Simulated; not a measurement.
# SiNH2 (quartet): wave-function methods side by side at distance Si1–N2 = 4.869 Å, cc-pVDZ, part 2 of 2

Gaussian basis; cc-pVDZ, core rule «outside noble gas», up to 6 orbitals frozen. The steps go on from the part before.

### Step 11. CASSCF and MRCISD+Q, 11 electrons in 10 orbitals

in.yaml

```yaml
crystal:
  periodic: [false, false, false]
  atoms:
    - {symbol: Si, position_ang: [0.000000, 0.000000, 1.514942]}
    - {symbol: N, position_ang: [0.000000, 0.000000, -3.354058]}
    - {symbol: H, position_ang: [0.000000, 1.301958, 2.198247]}
    - {symbol: H, position_ang: [0.000000, -1.301958, 2.198247]}
basis:
  gaussian: {orbitals: cc-pVDZ}
magnetization: {spin_polarized: false, initial_magnetization: 3}
correlation: {method: fic_mrcisd_q, electrons: outside_noble_gas, active_space: {window: {electrons: 11, orbitals: 10}, shells: [{species: H, l: s, shell: 1}, {species: "N", l: s, shell: 2}, {species: "N", l: p, shell: 2}, {species: Si, l: s, shell: 3}, {species: Si, l: p, shell: 3}]}}
```

Run with:

```sh
dft run in.yaml --threads 1 --pin off --events-out ev --progress --plain --max-ram 2393MiB
```

Output, cut to the lines that bear on the results:

```text
Functional definition: HF
  name "HF"
  cite "Fock, Z. Phys. 61, 126 (1930) doi:10.1007/BF01340294"
  parent pbe
[...]
731 factors; integrals over basis functions are off by at most 1.7e-7 eV
[...]
mean field -9371.07836841 eV, -344.3807780939 hartree, gradient 5.7e-7 eV, S^2 3.750000; 4 other end points of the search recorded, 0 dependent functions left out
reference -9371.07836841 eV, -344.3807780939 hartree; 13, 10 occupied and 29, 32 virtual orbitals, 731 factors
state -9372.47431039 eV, -344.4320780157 hartree
contracted CI cycle   1: correlation 0.00000000 eV, 0.0000000000 hartree, residual 1.72e1 eV
contracted CI cycle   2: correlation -3.94806923 eV, -0.1450888682 hartree, residual 2.66e0 eV
contracted CI cycle   3: correlation -4.05912431 eV, -0.1491700671 hartree, residual 5.76e-1 eV
contracted CI cycle   4: correlation -4.06477461 eV, -0.1493777117 hartree, residual 1.59e-1 eV
contracted CI cycle   5: correlation -4.06516910 eV, -0.1493922089 hartree, residual 3.60e-2 eV
contracted CI cycle   6: correlation -4.06519330 eV, -0.1493930983 hartree, residual 1.12e-2 eV
contracted CI cycle   7: correlation -4.06519538 eV, -0.1493931747 hartree, residual 2.59e-3 eV
contracted CI cycle   8: correlation -4.06519550 eV, -0.1493931792 hartree, residual 7.48e-4 eV
state -9372.47431039 eV, -344.4320780157 hartree; corrected -9376.80482291 eV, -344.5912214152 hartree
Total energy: -9376.80482291 eV, -344.5912214152 hartree
Checks for a lower state left out: starts, orbital_swaps
```

It took 7.5 s on 1 thread of Intel Xeon 6975P-C, shared host; peak memory 0.56 GiB.

From the report: 6,356 determinants; active occupations 2.00, 1.98, 1.98, 1.88, 1.00, 1.00, 1.00, 0.11, 0.03, 0.02.

### Step 12. CASSCF and NEVPT2, 11 electrons in 10 orbitals

in.yaml

```yaml
crystal:
  periodic: [false, false, false]
  atoms:
    - {symbol: Si, position_ang: [0.000000, 0.000000, 1.514942]}
    - {symbol: N, position_ang: [0.000000, 0.000000, -3.354058]}
    - {symbol: H, position_ang: [0.000000, 1.301958, 2.198247]}
    - {symbol: H, position_ang: [0.000000, -1.301958, 2.198247]}
basis:
  gaussian: {orbitals: cc-pVDZ}
magnetization: {spin_polarized: false, initial_magnetization: 3}
correlation: {method: sc_nevpt2, electrons: outside_noble_gas, active_space: {window: {electrons: 11, orbitals: 10}, shells: [{species: H, l: s, shell: 1}, {species: "N", l: s, shell: 2}, {species: "N", l: p, shell: 2}, {species: Si, l: s, shell: 3}, {species: Si, l: p, shell: 3}]}}
```

Launched as before.

Output, cut to the lines that bear on the results:

```text
Functional definition: HF
  name "HF"
  cite "Fock, Z. Phys. 61, 126 (1930) doi:10.1007/BF01340294"
  parent pbe
[...]
731 factors; integrals over basis functions are off by at most 1.7e-7 eV
[...]
mean field -9371.07836841 eV, -344.3807780939 hartree, gradient 5.7e-7 eV, S^2 3.750000; 4 other end points of the search recorded, 0 dependent functions left out
reference -9371.07836841 eV, -344.3807780939 hartree; 13, 10 occupied and 29, 32 virtual orbitals, 731 factors
state -9372.47431039 eV, -344.4320780157 hartree
state -9372.47431039 eV, -344.4320780157 hartree; corrected -9375.66795044 eV, -344.5494421225 hartree
Total energy: -9375.66795044 eV, -344.5494421225 hartree
Checks for a lower state left out: starts, orbital_swaps
```

Wall time 4.1 s (1 thread of Intel Xeon 6975P-C, shared host).

From the report: 6,356 determinants; active occupations 2.00, 1.98, 1.98, 1.88, 1.00, 1.00, 1.00, 0.11, 0.03, 0.02.

### Step 13. How many determinants matter

Natural occupations of the CASSCF valence state about the gap (report; correlated orbitals 2 to 10): 1.982, 1.976, 1.882, 1.000, 1.000, 1.000, 0.113, 0.030, 0.017. The count of effectively unpaired electrons, Σ n²(2 − n)², is 3.10; a single determinant of this spin has 3.

### Step 14. Misses and costs

The yardstick is UCCSDT(Q), where the cluster series has nearly closed. Rows without a time come out of other runs: HF, MP2 and CCSD of CCSD(T), CCSDT of CCSDT(Q), CASSCF and MRCISD of the multireference runs. The times of RCCSD(T), UCCSD(T) include forces.

Differences are taken before rounding.

| method | energy from the lowest RHF (meV) | from UCCSDT(Q) (meV) | time |
| --- | --- | --- | --- |
| RHF | 0.0 | +5727.8 |  |
| UHF | -498.0 | +5229.8 |  |
| RMP2 | -4381.7 | +1346.2 |  |
| UMP2 | -4466.2 | +1261.6 |  |
| CISD | -5195.2 | +532.6 | 6 s |
| RCCSD | -5616.9 | +110.9 |  |
| UCCSD | -5615.5 | +112.4 |  |
| RCCSD(T) | -5699.7 | +28.1 | 4.7 s |
| UCCSD(T) | -5686.1 | +41.7 | 8 s |
| BCCD(T) | -5699.6 | +28.2 | 3.8 s |
| RCCSDT | -5722.9 | +5.0 |  |
| UCCSDT | -5722.8 | +5.0 |  |
| RCCSDT(Q) | -5726.7 | +1.1 | 14 s |
| UCCSDT(Q) | -5727.8 | 0 | 32 s |
| CASSCF pair | -589.0 | +5138.8 |  |
| NEVPT2 pair | -4538.3 | +1189.5 | 1.4 s |
| MRCISD pair | -5349.1 | +378.7 |  |
| MRCISD+Q pair | -5743.3 | -15.5 | 2.4 s |
| CASSCF valence | -1396.0 | +4331.8 |  |
| NEVPT2 valence | -4589.6 | +1138.2 | 4.1 s |
| MRCISD valence | -5461.2 | +266.6 |  |
| MRCISD+Q valence | -5726.5 | +1.3 | 7.5 s |

Among the levels timed on like hardware and quicker than the yardstick, those that no quicker one beats, quickest first: NEVPT2 pair (1.4 s, +1189.5 meV); MRCISD+Q pair (2.4 s, -15.5 meV); MRCISD+Q valence (7.5 s, +1.3 meV); RCCSDT(Q) (14 s, +1.1 meV).

The program flags UCCSD(T) as in doubt (see the logs), so those rows may rest on another solution; read them beside their warnings.

### Step 15. What came out

What follows sums up all 2 parts.

| quantity | value |
| --- | --- |
| UCCSDT(Q) below the RHF energy | -5.7278 eV |
| RMP2 from UCCSDT(Q) | +1346.2 meV |
| UMP2 from UCCSDT(Q) | +1261.6 meV |
| RCCSD from UCCSDT(Q) | +110.9 meV |
| RCCSD(T) from UCCSDT(Q) | +28.1 meV |
| UCCSD(T) from UCCSDT(Q) | +41.7 meV |
| RCCSDT(Q) from UCCSDT(Q) | +1.1 meV |
| NEVPT2 pair from UCCSDT(Q) | +1189.5 meV |
| MRCISD+Q pair from UCCSDT(Q) | -15.5 meV |
| NEVPT2 valence from UCCSDT(Q) | +1138.2 meV |
| levels within 1 kcal/mol (43 meV) | RCCSD(T), UCCSD(T), BCCD(T), RCCSDT, UCCSDT, RCCSDT(Q), MRCISD+Q pair, MRCISD+Q valence |
| T1 diagnostic | 0.013 |
| effectively unpaired electrons | 3.10 |

RCCSD(T) misses by +28.1 meV, 0.5 % of the correlation energy. One determinant dominates. Of the multireference levels listed MRCISD+Q valence comes nearest in total energy (+1.3 meV), which doesn't show that its space is the better one. These misses are within one basis, not against nature; the frozen cores of restricted and unrestricted runs differ, which can shift their rows.

For cost: RCCSDT(Q) gets within 1.1 meV in 14 s, where UCCSDT(Q) took 32 s; the quickest level in the cost chart, NEVPT2 pair, takes 1.4 s and misses by 1189.5 meV.
